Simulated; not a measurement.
For fcc Ag, RPBE (plane waves, PAW) gives:

| Quantity | Value |
|---|---|
| lattice constant a | 4.211 Å |
| bulk modulus B0 | 74.4 GPa |
| cohesive energy | 2.02 eV/atom |

Question: What does HSE06 (PAW) give for the same quantities?

Answer: 
- lattice constant a: 4.140 Å (shrinks by 1.7 %)
- bulk modulus: 86.5 GPa (grows by 16 %)
- cohesive energy: 2.38 eV/atom (rises by 0.36 eV/atom)

For comparison: lattice constant a 4.062 Å (measured, static lattice: zero-point anharmonic expansion removed, sources range from 4.056 to 4.063; as tabulated in Mejia-Rodriguez and Trickey (2018), arXiv:1807.09216); bulk modulus 110 GPa (measured, corrected for temperature and zero-point phonon effects, sources range from 104 to 111; as tabulated in Levämäki et al. (2014), arXiv:1402.3671); cohesive energy 2.97 ± 0.008 eV/atom (measured, from 0 K enthalpies of formation; zero-point vibration energy (9/8 kB θD) added; as tabulated in Csonka et al. (2009), arXiv:0903.4037).

Changes are worked out from the printed values.

Unless a cell is named, each level is at its own relaxed cell (RPBE 18.67, HSE06 17.74 Å³/atom).

The program's density-functional and Hartree–Fock values are scalar-relativistic unless marked +SOC, with PAW data made under PBE.
